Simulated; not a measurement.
**CH₅ (doublet): one geometry, many settings at distance C1–H5 along a hydrogen transfer = 1.329 Å**

What do other methods and options give for CH₅ (doublet) at this geometry, and how long do they take?

The runs use an electronic-structure code, Gaussian basis; the settings change from run to run.

3 further runs of the same task are left out: 3 that didn't finish.

**1. The geometry**

The geometry derives from fragments relaxed apart (PBE0/def2-TZVP) and kept rigid, so it is no stationary point. A hydrogen atom is moved between rigid fragments.

6 atoms, charge 0, spin multiplicity 2.

Atoms are counted from 1 here; the program's logs count them from 0.

Bond lengths: C1–H2 1.090 Å, C1–H3 1.090 Å, C1–H4 1.090 Å, C1–H5 1.329 Å, H5–H6 0.785 Å. Angles: H2–C1–H3 109.5°, H2–C1–H4 109.5°, H2–C1–H5 109.5°, H3–C1–H4 109.5°, H3–C1–H5 109.5°, H4–C1–H5 109.5°, C1–H5–H6 180.0°.

**2. CCSD/def2-SVPD**

in.yaml reads:

```yaml
crystal:
  periodic: [false, false, false]
  atoms:
    - {symbol: C, position_ang: [-0.139121, 0.000000, 0.000000]}
    - {symbol: H, position_ang: [-0.502327, 1.027301, 0.000000]}
    - {symbol: H, position_ang: [-0.502327, -0.513650, 0.889668]}
    - {symbol: H, position_ang: [-0.502327, -0.513650, -0.889669]}
    - {symbol: H, position_ang: [1.189879, 0.000000, 0.000000]}
    - {symbol: H, position_ang: [1.974879, 0.000000, 0.000000]}
basis:
  gaussian: {orbitals: def2-SVPD}
magnetization: {spin_polarized: true, initial_magnetization: 1}
hamiltonian: {xc: {name: PBE0}}
correlation: {method: ccsd, electrons: all}
scf: {lower_state_search: light}
```

Started as:

```
$ dft run in.yaml --threads 1 --pin off --events-out ev --progress --plain --max-ram 2393MiB
```

Log:

```text
Functional definition: PBE0
  name "PBE0"
  cite "Adamo & Barone, J. Chem. Phys. 110, 6158 (1999) doi:10.1063/1.478522"
  cite "Perdew, Burke & Ernzerhof, Phys. Rev. Lett. 77, 3865 (1996) doi:10.1103/PhysRevLett.77.3865"
  parent pbe
  parameter a = 0.25
  parameter kappa = 0.804
  parameter beta = 0.06672455060314922
  exchange = (1 - a)*pbe_x(kappa = kappa, mu = beta*pi^2/3) + a*exact_x
  correlation = pbe_c(beta = beta)
597 factors; integrals over basis functions are off by at most 1.1e-3 eV
mean field evaluation 1: about -1110.1573 eV, gradient 2.4e1 eV
mean field evaluation 2: about -1110.1566 eV, gradient 2.4e1 eV
mean field evaluation 4: about -1112.9602 eV, gradient 1.1e0 eV
mean field evaluation 8: about -1112.9707 eV, gradient 1.4e-2 eV
mean field evaluation 16: about -1112.9707 eV, gradient 6.8e-6 eV
mean field -1112.97068481 eV, -40.9009182682 hartree, gradient 6.8e-6 eV, S^2 0.757176; 0 other end points of the search recorded, 0 dependent functions left out
reference -1105.14124517 eV, -40.6131916683 hartree; 6, 5 occupied and 54, 55 virtual orbitals, 597 factors
second order -5.07369481 eV of doubles, -0.13192026 eV of singles
cycle   1  -5.63323212 eV  change   -4.3e-1 eV  update   4.7e-2
cycle   2  -5.79738613 eV  change   -1.6e-1 eV  update   1.5e-2
cycle   3  -5.82488090 eV  change   -2.7e-2 eV  update   5.4e-3
cycle   4  -5.82555454 eV  change   -6.7e-4 eV  update   1.9e-3
cycle   5  -5.82547085 eV  change    8.4e-5 eV  update   5.2e-4
cycle   6  -5.82552791 eV  change   -5.7e-5 eV  update   1.7e-4
cycle   7  -5.82556064 eV  change   -3.3e-5 eV  update   6.2e-5
cycle   8  -5.82556231 eV  change   -1.7e-6 eV  update   2.0e-5
cycle   9  -5.82556033 eV  change    2.0e-6 eV  update   6.2e-6
Total energy: -1110.96680550 eV, -40.8272770618 hartree
```

Run time: 2.2 s. Hardware: 1 thread of Arm Neoverse V1, shared host.

From the report: ⟨S²⟩ of the determinant 0.757 (pure doublet: 0.75); correlation -5.8256 eV; T1 0.008; largest double amplitude 0.03. The orbitals are Kohn-Sham ones, so correlation energy and T1 don't compare with those on Hartree-Fock orbitals.

**3. HF/6-31G**

in.yaml: that of step 2 with these lines changed.

```diff
@@ -10,6 +10,6 @@
 basis:
-  gaussian: {orbitals: def2-SVPD}
-magnetization: {spin_polarized: true, initial_magnetization: 1}
-hamiltonian: {xc: {name: PBE0}}
-correlation: {method: ccsd, electrons: all}
-scf: {lower_state_search: light}
+  gaussian: {orbitals: 6-31G}
+magnetization: {spin_polarized: false, initial_magnetization: 1}
+hamiltonian: {xc: hf}
+scf: {lower_state_search: off}
+output: {orbitals: {seedname: orbitals}}
```

Same command.

Log:

```text
Functional definition: HF
  name "HF"
  cite "Fock, Z. Phys. 61, 126 (1930) doi:10.1007/BF01340294"
  parent pbe
  exchange = exact_x
  correlation = 0
these checks for a lower state are left out or cut short: stability, starts, cluster_reference, orbital_swaps, neighbouring_geometries, increment
287 factors; integrals over basis functions are off by at most 8.0e-4 eV
mean field evaluation 1: about -1104.7683 eV, gradient 1.3e1 eV
mean field evaluation 2: about -1104.7643 eV, gradient 1.3e1 eV
mean field evaluation 4: about -1105.3526 eV, gradient 1.5e0 eV
mean field evaluation 8: about -1105.3621 eV, gradient 2.5e-3 eV
mean field -1105.36212883 eV, -40.6213089931 hartree, gradient 3.3e-6 eV, S^2 0.750000; 0 other end points of the search recorded, 0 dependent functions left out
reference -1105.36212883 eV, -40.6213089931 hartree; 6, 5 occupied and 13, 14 virtual orbitals, 287 factors
Total energy: -1105.36212883 eV, -40.6213089931 hartree
Checks for a lower state left out: stability, starts, cluster_reference, orbital_swaps, neighbouring_geometries, increment
```

Run time: 0.09 s. Hardware: 1 thread of Arm Neoverse V1, shared host.

**4. CASCI(3,7)/6-31G**

in.yaml: that of step 3 with these lines changed.

```diff
@@ -12,4 +12,4 @@
 magnetization: {spin_polarized: false, initial_magnetization: 1}
-hamiltonian: {xc: hf}
-scf: {lower_state_search: off}
-output: {orbitals: {seedname: orbitals}}
+correlation: {active_space: {window: {electrons: 3, orbitals: 7}, fixed_orbitals: true}}
+accuracy: high
+scf: {lower_state_search: full}
```

Same command.

Log:

```text
Functional definition: HF
  name "HF"
  cite "Fock, Z. Phys. 61, 126 (1930) doi:10.1007/BF01340294"
  parent pbe
  exchange = exact_x
  correlation = 0
464 factors; integrals over basis functions are off by at most 3.9e-9 eV
mean field evaluation 1: about -1104.7683 eV, gradient 1.3e1 eV
mean field evaluation 2: about -1104.7643 eV, gradient 1.3e1 eV
mean field evaluation 4: about -1105.3526 eV, gradient 1.5e0 eV
mean field evaluation 8: about -1105.3622 eV, gradient 2.5e-3 eV
mean field evaluation 16: about -1064.7673 eV, gradient 4.2e1 eV
mean field evaluation 32: about -1104.7198 eV, gradient 7.4e0 eV
mean field -1105.36217624 eV, -40.6213107355 hartree, gradient 8.1e-9 eV, S^2 0.750000; 3 other end points of the search recorded, 0 dependent functions left out
reference -1105.36217624 eV, -40.6213107355 hartree; 6, 5 occupied and 13, 14 virtual orbitals, 464 factors
state -1105.55365474 eV, -40.6283474404 hartree
WARN: the results are in doubt because the space or a class takes a part of the degenerate orbitals at -15.1777 eV
Total energy: -1105.55365474 eV, -40.6283474404 hartree
In doubt: the space or a class takes a part of the degenerate orbitals at -15.1777 eV
```

Wall time 0.15 s (1 thread of Arm Neoverse V1, shared host).

From the report: 96 determinants; active occupations 1.99, 1.00, 0.01, 0.00, 0.00, 0.00, 0.00. Mind the lines of doubt at the end of the log.

**5. CASSCF(5,7)/6-31G**

in.yaml: that of step 4 with these lines changed.

```diff
@@ -12,4 +12,2 @@
 magnetization: {spin_polarized: false, initial_magnetization: 1}
-correlation: {active_space: {window: {electrons: 3, orbitals: 7}, fixed_orbitals: true}}
-accuracy: high
-scf: {lower_state_search: full}
+correlation: {active_space: {window: {electrons: 5, orbitals: 7}}}
```

The command is unchanged.

Log, cut to the lines that bear on the results:

```text
Functional definition: HF
  name "HF"
  cite "Fock, Z. Phys. 61, 126 (1930) doi:10.1007/BF01340294"
  parent pbe
[...]
287 factors; integrals over basis functions are off by at most 8.0e-4 eV
[...]
mean field -1105.36212883 eV, -40.6213089931 hartree, gradient 3.3e-6 eV, S^2 0.750000; 0 other end points of the search recorded, 0 dependent functions left out
reference -1105.36212883 eV, -40.6213089931 hartree; 6, 5 occupied and 13, 14 virtual orbitals, 287 factors
state -1106.80683656 eV, -40.6744010231 hartree
[...]
Total energy: -1106.80683656 eV, -40.6744010231 hartree
```

Run time: 7 s. Hardware: 1 thread of Arm Neoverse V1, shared host.

From the report: 735 determinants; active occupations 1.98, 1.97, 1.00, 0.02, 0.02, 0.00, 0.00.

**6. CCSDT(Q)/B on UHF/STO-3G**

in.yaml: that of step 5 with these lines changed.

```diff
@@ -10,4 +10,6 @@
 basis:
-  gaussian: {orbitals: 6-31G}
-magnetization: {spin_polarized: false, initial_magnetization: 1}
-correlation: {active_space: {window: {electrons: 5, orbitals: 7}}}
+  gaussian: {orbitals: STO-3G}
+magnetization: {spin_polarized: true, initial_magnetization: 1}
+correlation: {method: ccsdt_q_b, electrons: all}
+accuracy: high
+scf: {lower_state_search: off}
```

Same command.

Log, cut to the lines that bear on the results:

```text
Functional definition: HF
  name "HF"
  cite "Fock, Z. Phys. 61, 126 (1930) doi:10.1007/BF01340294"
  parent pbe
[...]
143 factors; integrals over basis functions are off by at most 1.0e-8 eV
[...]
mean field -1092.58697941 eV, -40.1518309113 hartree, gradient 1.3e-8 eV, S^2 0.775657; 0 other end points of the search recorded, 0 dependent functions left out
reference -1092.58697941 eV, -40.1518309113 hartree; 6, 5 occupied and 4, 5 virtual orbitals, 143 factors
second order -1.54528777 eV of doubles, -0.00000000 eV of singles
cycle   1  -1.98210823 eV  change   -4.4e-1 eV  update   4.9e-2
[...]
cycle  18  -2.26863232 eV  change  -8.8e-10 eV  update  5.0e-10
perturbative correction -0.00118499 eV, -0.0000435476 hartree
Total energy: -1094.85679672 eV, -40.2352451590 hartree
Checks for a lower state left out: stability, starts, cluster_reference, orbital_swaps, neighbouring_geometries, increment
```

It took 2.2 s on 1 thread of Arm Neoverse V1, shared host.

From the report: ⟨S²⟩ of the determinant 0.776 (pure doublet: 0.75); correlation -2.2698 eV; T1 0.006; largest double amplitude 0.09.

[end of part 1 of 2]
